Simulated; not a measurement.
According to plane-wave PAW PBE, Y2C in the trigonal phase (R-3m; Y on 6c, C on 3a) relaxes to a = 3.607 Å, c = 18.424 Å. Y has 3 nearest neighbours from 2.48 Å (trigonal pyramidal); C has 6 nearest neighbours from 2.48 Å (octahedral). Its formation energy from the elements is -0.31 eV/atom, with no fitted shifts.

Electronic character: metallic (no gap).

Measured, for comparison: ΔH_f (eV/atom) -0.33 [room temperature; 298 K; as given in Amanda Wang, Ryan Kingsbury, Matthew McDermott et al., Scientific Reports (2021), doi:10.1038/s41598-021-94550-5] against -0.31. The calculation is for a static lattice.

The workflow started from a Materials Project entry (that database holds measured and hypothetical structures alike); the Crystallography Open Database files this formula in space group No. 166, but the cells were not matched. Whether it is the stable phase at ambient conditions was not checked. The cell was relaxed with PBE under the symmetry of its start; its stability against distortions is not shown here. No spin polarisation was allowed. The references are the lowest solids computed at this level, not always the standard phases. Spin–orbit coupling is left out wherever it is not named.

Potentials: the later of the program's two PAW sets.
